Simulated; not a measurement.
**Zinc-blende ZnS, Born effective charge (magnitude)**

Reference value: 2.15 e (measured, temperature not stated, no zero-point or thermal correction, transverse charge, magnitude, our sources range from 2.10 to 2.15; as tabulated in Bennetto and Vanderbilt (1996), arXiv:mtrl-th/9601002).

```json
[
 {"level (code)": "LDA", "value (e)": "…", "cell (Å³/atom)": "18.57"},
 {"level (code)": "PBE", "value (e)": "2.02", "cell (Å³/atom)": "20.16"},
 {"level (code)": "PBEsol", "value (e)": "1.95", "cell (Å³/atom)": "19.21"},
 {"level (code)": "r²SCAN", "value (e)": "1.99", "cell (Å³/atom)": "19.56"}
]
```

Q: Some entries are withheld; supply them.

A: 
- LDA, value (e): 1.90

Differences against the reference: LDA -11.6 %, PBE -6.0 %, PBEsol -9.3 %, r²SCAN -7.4 %.

Of the ranked levels PBE (-6.0 %) comes nearest. Among them LDA (-11.6 %) misses by most. All 4 levels lie below the reference.

The reference isn't brought to a static lattice, while the calculations are for one, so the differences are not the levels' errors alone.  Each level is taken at its own relaxed cell. Cutoffs differ between the levels. The program's density-functional and Hartree–Fock values are scalar-relativistic unless marked +SOC, with PAW data made under PBE.

Differences are worked out from the printed values.
